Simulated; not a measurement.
# B2H2 (singlet): correlated methods under varied settings

What do other methods and options give for B2H2 (singlet) at this geometry, and how long do they take?

Program: an electronic-structure code, Gaussian basis. Level of theory: the settings change from run to run. These are calculated values, not measurements.

14 further runs of the same task are left out: 3 that didn't finish, 11 set aside as unsound or not needed.

## 1. What is computed

The geometry is a PBE0/def2-TZVP stationary point (not a proven minimum).

4 atoms, charge 0, spin multiplicity 1.

Atoms are counted from 1 here; the program's logs count them from 0.

Bond lengths: B1–B2 1.762 Å, B1–H3 1.199 Å, B1–H4 1.199 Å. Angles: B2–B1–H3 121.3°, B2–B1–H4 121.3°, H3–B1–H4 117.3°.

## 2. CASCI(8,4)/6-31G

File in.yaml:

```yaml
crystal:
  periodic: [false, false, false]
  atoms:
    - {symbol: B, position_ang: [0.000000, 0.000000, 0.752901]}
    - {symbol: B, position_ang: [0.000000, 0.000000, -1.009563]}
    - {symbol: H, position_ang: [0.000000, 1.023985, 1.376457]}
    - {symbol: H, position_ang: [0.000000, -1.023985, 1.376457]}
basis:
  gaussian: {orbitals: 6-31G}
correlation: {active_space: {window: {electrons: 8, orbitals: 4}, fixed_orbitals: true}}
scf: {lower_state_search: full}
```

Run with:

```sh
$ dft run in.yaml --threads 1 --pin off --events-out ev --progress --plain --max-ram 2393MiB
```

Log:

```text
Functional definition: HF
  name "HF"
  cite "Fock, Z. Phys. 61, 126 (1930) doi:10.1007/BF01340294"
  parent pbe
  exchange = exact_x
  correlation = 0
316 factors; integrals over basis functions are off by at most 2.6e-4 eV
mean field evaluation 1: about -1368.9357 eV, gradient 1.0e1 eV
mean field evaluation 2: about -1368.9315 eV, gradient 1.0e1 eV
mean field evaluation 4: about -1369.5453 eV, gradient 4.0e-1 eV
mean field evaluation 8: about -1369.5464 eV, gradient 2.6e-4 eV
mean field evaluation 16: about -1366.8011 eV, gradient 2.8e-5 eV
mean field evaluation 32: about -1367.0411 eV, gradient 1.7e0 eV
mean field -1369.54640074 eV, -50.3299019153 hartree, gradient 2.9e-6 eV, S^2 0.000000; 5 other end points of the search recorded, 0 dependent functions left out
reference -1369.54640074 eV, -50.3299019153 hartree; 6, 6 occupied and 16, 16 virtual orbitals, 316 factors
state -1369.54640074 eV, -50.3299019153 hartree
Total energy: -1369.54640074 eV, -50.3299019153 hartree
```

Wall time 0.15 s (1 thread of Arm Neoverse V1, shared host).

From the report: 1 determinant; active occupations 2.00, 2.00, 2.00, 2.00. With so small a space the active step adds no correlation: the energy is the mean field's.

## 3. BCCD on RHF/6-31++G**

in.yaml, as its differences from that of step 2:

```diff
@@ -8,4 +8,7 @@
 basis:
-  gaussian: {orbitals: 6-31G}
-correlation: {active_space: {window: {electrons: 8, orbitals: 4}, fixed_orbitals: true}}
+  gaussian: {orbitals: "6-31++G**"}
+magnetization: {spin_polarized: false}
+hamiltonian: {pseudopotentials: {relativity: scalar}}
+correlation: {method: bccd, electrons: outside_noble_gas}
 scf: {lower_state_search: full}
+output: {forces: true}
```

Same command.

Log (excerpt; [...] marks lines left out):

```text
Functional definition: HF
  name "HF"
  cite "Fock, Z. Phys. 61, 126 (1930) doi:10.1007/BF01340294"
  parent pbe
[...]
446 factors; integrals over basis functions are off by at most 9.7e-4 eV
[...]
mean field -1370.60093329 eV, -50.3686552716 hartree, gradient 5.5e-6 eV, S^2 0.000000; 4 other end points of the search recorded, 0 dependent functions left out; unrestricted orbitals would lower it
determinant -1370.60093329 eV, -50.3686552716 hartree, with singles and doubles -1375.35988554 eV, -50.5435435411 hartree
determinant -1367.73020175 eV, -50.2631578336 hartree, with singles and doubles -1373.06201560 eV, -50.4590983784 hartree
2 core orbitals not correlated: weight in the atoms' cores, before any rotation towards them, 1.000 or more for the frozen orbitals, at most 0.000 for the correlated occupied ones
reference -1370.60093329 eV, -50.3686552716 hartree; 4, 4 occupied and 44, 44 virtual orbitals, 446 factors
second order -3.64040596 eV of doubles, -0.00000000 eV of singles
cycle   1  -4.68537742 eV  change   -1.9e-1 eV  update   2.2e-2
[...]
cycle  13  -4.69807821 eV  change   -4.9e-7 eV  update   1.1e-6
[...]
Total energy: -1375.29901149 eV, -50.5413064612 hartree
Relativity: scalar
Atom 0 at     0.000000     0.000000     0.752901 Å, force     0.000000    -0.000000     0.143713 eV/Å
Atom 1 at     0.000000     0.000000    -1.009563 Å, force     0.000000     0.000000     0.001060 eV/Å
Atom 2 at     0.000000     1.023985     1.376457 Å, force     0.000000    -0.134349    -0.072387 eV/Å
Atom 3 at     0.000000    -1.023985     1.376457 Å, force    -0.000000     0.134349    -0.072387 eV/Å
Dipole moment:     0.000000    -0.000000     0.373696 e Å
```

It took 1.6 s on 1 thread of Arm Neoverse V1, shared host.

From the report: correlation -4.6981 eV; largest double amplitude 0.08.

## 4. CCSD on UHF/cc-pVDZ

File in.yaml:

```yaml
crystal:
  periodic: [false, false, false]
  atoms:
    - {symbol: B, position_ang: [0.000000, 0.000000, 0.752901]}
    - {symbol: B, position_ang: [0.000000, 0.000000, -1.009563]}
    - {symbol: H, position_ang: [0.000000, 1.023985, 1.376457]}
    - {symbol: H, position_ang: [0.000000, -1.023985, 1.376457]}
basis:
  gaussian: {orbitals: cc-pVDZ, fitting: {mean_field: def2-universal-jkfit}}
magnetization: {spin_polarized: true, initial_magnetization: 0}
correlation: {method: ccsd, electrons: valence}
accuracy: high
scf: {lower_state_search: off}
output: {forces: true}
```

Launched as before.

Log (excerpt; [...] marks lines left out):

```text
Functional definition: HF
  name "HF"
  cite "Fock, Z. Phys. 61, 126 (1930) doi:10.1007/BF01340294"
  parent pbe
[...]
186 factors; integrals over basis functions are off by at most 2.7e-1 eV
[...]
mean field -1370.84288619 eV, -50.3775468767 hartree, gradient 1.9e-8 eV, S^2 0.857826; 2 other end points of the search recorded, 0 dependent functions left out
2 core orbitals not correlated: weight in the atoms' cores, before any rotation towards them, 1.000 or more for the frozen orbitals, at most 0.000 for the correlated occupied ones
reference -1370.84288619 eV, -50.3775468767 hartree; 4, 4 occupied and 32, 32 virtual orbitals, 186 factors
second order -3.17660361 eV of doubles, -0.00000000 eV of singles
cycle   1  -3.84810096 eV  change   -6.7e-1 eV  update   7.1e-2
[...]
cycle  40  -4.22333913 eV  change  -1.7e-10 eV  update  5.6e-10
[...]
Total energy: -1375.06622532 eV, -50.5327517270 hartree
Atom 0 at     0.000000     0.000000     0.752901 Å, force    -0.000000     0.000000    -0.649272 eV/Å
Atom 1 at     0.000000     0.000000    -1.009563 Å, force     0.000000    -0.000000     0.588324 eV/Å
Atom 2 at     0.000000     1.023985     1.376457 Å, force     0.000000     0.337336     0.030474 eV/Å
Atom 3 at     0.000000    -1.023985     1.376457 Å, force     0.000000    -0.337336     0.030474 eV/Å
Dipole moment:    -0.000000    -0.000000     0.179411 e Å
Checks for a lower state left out: starts, cluster_reference, orbital_swaps, neighbouring_geometries, increment
```

It took 1.6 s on 1 thread of Arm Neoverse V1, shared host.

From the report: ⟨S²⟩ of the determinant 0.858 (pure singlet: 0.00); correlation -4.2233 eV; T1 0.036; largest double amplitude 0.07. The determinant is far from a pure spin state, so its energy mixes those of several spin states (harmless only where they are near-degenerate, as at dissociation).

## 5. CCSDT(Q)/B on RHF/STO-3G

File in.yaml:

```yaml
crystal:
  periodic: [false, false, false]
  atoms:
    - {symbol: B, position_ang: [0.000000, 0.000000, 0.752901]}
    - {symbol: B, position_ang: [0.000000, 0.000000, -1.009563]}
    - {symbol: H, position_ang: [0.000000, 1.023985, 1.376457]}
    - {symbol: H, position_ang: [0.000000, -1.023985, 1.376457]}
basis:
  gaussian: {orbitals: STO-3G}
magnetization: {spin_polarized: false}
correlation: {method: ccsdt_q_b, electrons: outside_noble_gas, diis_vectors: 4}
accuracy: high
output: {forces: true}
```

Launched as before.

Log (excerpt; [...] marks lines left out):

```text
Functional definition: HF
  name "HF"
  cite "Fock, Z. Phys. 61, 126 (1930) doi:10.1007/BF01340294"
  parent pbe
[...]
188 factors; integrals over basis functions are off by at most 6.6e-9 eV
[...]
mean field -1351.69960193 eV, -49.6740441559 hartree, gradient 4.5e-9 eV, S^2 0.000000; 4 other end points of the search recorded, 0 dependent functions left out; unrestricted orbitals would lower it
determinant -1351.69960193 eV, -49.6740441559 hartree, with singles and doubles -1354.32039425 eV, -49.7703564973 hartree
determinant -1347.73825440 eV, -49.5284673194 hartree, with singles and doubles -1351.40046708 eV, -49.6630511532 hartree
2 core orbitals not correlated: weight in the atoms' cores, before any rotation towards them, 1.000 or more for the frozen orbitals, at most 0.000 for the correlated occupied ones
reference -1351.69960193 eV, -49.6740441559 hartree; 4, 4 occupied and 6, 6 virtual orbitals, 188 factors
second order -1.55761303 eV of doubles, -0.00000000 eV of singles
cycle   1  -2.12191356 eV  change   -5.6e-1 eV  update   8.1e-2
[...]
cycle  39  -2.64744264 eV  change  -3.3e-11 eV  update  3.0e-10
perturbative correction -0.00264578 eV, -0.0000972308 hartree
[...]
Total energy: -1354.34969035 eV, -49.7714331091 hartree
Atom 0 at     0.000000     0.000000     0.752901 Å, force     0.000000     0.000000     0.630847 eV/Å
Atom 1 at     0.000000     0.000000    -1.009563 Å, force    -0.000000    -0.000000    -0.438087 eV/Å
Atom 2 at     0.000000     1.023985     1.376457 Å, force    -0.000000    -0.334456    -0.096380 eV/Å
Atom 3 at     0.000000    -1.023985     1.376457 Å, force    -0.000000     0.334456    -0.096380 eV/Å
Dipole moment:     0.000000     0.000000     0.115179 e Å
```

It took 0.87 s on 1 thread of Arm Neoverse V1, shared host.

From the report: correlation -2.6501 eV; T1 0.009; largest double amplitude 0.15.

## 6. CCSD(T) on RHF/6-31G

in.yaml, as its differences from that of step 5:

```diff
@@ -8,6 +8,5 @@
 basis:
-  gaussian: {orbitals: STO-3G}
+  gaussian: {orbitals: 6-31G}
 magnetization: {spin_polarized: false}
-correlation: {method: ccsdt_q_b, electrons: outside_noble_gas, diis_vectors: 4}
-accuracy: high
-output: {forces: true}
+correlation: {method: ccsd_t, electrons: outside_noble_gas}
+scf: {lower_state_search: full}
```

Launched as before.

Log (excerpt; [...] marks lines left out):

```text
Functional definition: HF
  name "HF"
  cite "Fock, Z. Phys. 61, 126 (1930) doi:10.1007/BF01340294"
  parent pbe
[...]
316 factors; integrals over basis functions are off by at most 2.6e-4 eV
[...]
mean field -1369.54640074 eV, -50.3299019153 hartree, gradient 2.9e-6 eV, S^2 0.000000; 5 other end points of the search recorded, 0 dependent functions left out; unrestricted orbitals would lower it
determinant -1369.54640074 eV, -50.3299019153 hartree, with singles and doubles -1372.74586309 eV, -50.4474799879 hartree
determinant -1366.80105770 eV, -50.2290124195 hartree, with singles and doubles -1370.70340232 eV, -50.3724209390 hartree
2 core orbitals not correlated: weight in the atoms' cores, before any rotation towards them, 1.000 or more for the frozen orbitals, at most 0.000 for the correlated occupied ones
reference -1369.54640074 eV, -50.3299019153 hartree; 4, 4 occupied and 16, 16 virtual orbitals, 316 factors
second order -2.24724912 eV of doubles, -0.00000000 eV of singles
cycle   1  -3.19924916 eV  change    2.1e-4 eV  update   2.4e-3
[...]
cycle   9  -3.20130648 eV  change    5.0e-6 eV  update   1.7e-6
perturbative correction -0.06080390 eV, -0.0022345020 hartree
Total energy: -1372.80851111 eV, -50.4497822603 hartree
```

It took 0.3 s on 1 thread of Arm Neoverse V1, shared host.

From the report: correlation -3.2621 eV; T1 0.011; largest double amplitude 0.11.

## 7. CCSD on UHF/def2-SVPD

in.yaml, as its differences from that of step 6:

```diff
@@ -8,5 +8,4 @@
 basis:
-  gaussian: {orbitals: 6-31G}
-magnetization: {spin_polarized: false}
-correlation: {method: ccsd_t, electrons: outside_noble_gas}
-scf: {lower_state_search: full}
+  gaussian: {orbitals: def2-SVPD}
+magnetization: {spin_polarized: true, initial_magnetization: 0}
+correlation: {method: ccsd, electrons: outside_noble_gas}
```

Launched as before.

Log (excerpt; [...] marks lines left out):

```text
Functional definition: HF
  name "HF"
  cite "Fock, Z. Phys. 61, 126 (1930) doi:10.1007/BF01340294"
  parent pbe
[...]
558 factors; integrals over basis functions are off by at most 8.6e-4 eV
[...]
mean field -1369.63029978 eV, -50.3329851481 hartree, gradient 2.2e-6 eV, S^2 0.858775; 19 other end points of the search recorded, 0 dependent functions left out
determinant -1369.63029978 eV, -50.3329851481 hartree, with singles and doubles -1373.96447413 eV, -50.4922631176 hartree
determinant -1369.24924364 eV, -50.3189815932 hartree, with singles and doubles -1373.72443121 eV, -50.4834417031 hartree
determinant -1367.96077271 eV, -50.2716311600 hartree, with singles and doubles -1372.45647456 eV, -50.4368451557 hartree
determinant -1366.58244407 eV, -50.2209785167 hartree, with singles and doubles -1371.07860253 eV, -50.3862092926 hartree
determinant -1366.49894799 eV, -50.2179100922 hartree, with singles and doubles -1371.61117653 eV, -50.4057810261 hartree
determinant -1369.63029978 eV, -50.3329851481 hartree, with singles and doubles -1373.95297430 eV, -50.4918405067 hartree
determinant -1369.24924364 eV, -50.3189815932 hartree, with singles and doubles -1373.75044381 eV, -50.4843976487 hartree
determinant -1369.03069448 eV, -50.3109500598 hartree, with singles and doubles -1373.89617111 eV, -50.4897530281 hartree
determinant -1366.20502817 eV, -50.2071087383 hartree, with singles and doubles -1371.76983349 eV, -50.4116115618 hartree
2 core orbitals not correlated: weight in the atoms' cores, before any rotation towards them, 1.000 or more for the frozen orbitals, at most 0.000 for the correlated occupied ones
reference -1369.63029978 eV, -50.3329851481 hartree; 4, 4 occupied and 50, 50 virtual orbitals, 558 factors
second order -3.29897513 eV of doubles, -0.00000000 eV of singles
cycle   1  -4.32267499 eV  change   -4.7e-7 eV  update   6.0e-6
Total energy: -1373.95297477 eV, -50.4918405241 hartree
```

Wall time 8 s (1 thread of Arm Neoverse V1, shared host).

From the report: ⟨S²⟩ of the determinant 0.859 (pure singlet: 0.00); correlation -4.3227 eV; T1 0.034; largest double amplitude 0.06. The determinant is far from a pure spin state, so its energy mixes those of several spin states (harmless only where they are near-degenerate, as at dissociation).

## 8. All runs side by side

Where basis and cores are those of an earlier FCI/6-31G run (-1372.8350 eV), and the state is the same kind, the miss against it is given.

| level | correlated | functions | energy (eV) | from FCI (meV) | time |
| --- | --- | --- | --- | --- | --- |
| CASCI(8,4)/6-31G |  | 22 | -1369.5464 | 3288.6 | 0.15 s |
| BCCD on RHF/6-31++G** (relativity set) | outside noble gas | 50 | -1375.2990 |  | 1.6 s |
| CCSD on UHF/cc-pVDZ | valence | 38 | -1375.0662 |  | 1.6 s |
| CCSDT(Q)/B on RHF/STO-3G | outside noble gas | 12 | -1354.3497 |  | 0.87 s |
| CCSD(T) on RHF/6-31G | outside noble gas | 22 | -1372.8085 | 26.5 | 0.3 s |
| CCSD on UHF/def2-SVPD | outside noble gas | 56 | -1373.9530 |  | 8 s |

## 9. Outcome

```
quantity                       value
    runs                           6
quickest    CASCI(8,4)/6-31G, 0.15 s
 slowest  CCSD on UHF/def2-SVPD, 8 s
```

In words: Total energies in different bases, with other cores or another treatment of relativity can't be set against each other. CCSD on UHF/def2-SVPD took 54 times as long as CASCI(8,4)/6-31G; the jobs differ in more than the method. Hartree-Fock, CASSCF and CASCI lack dynamic correlation by design.
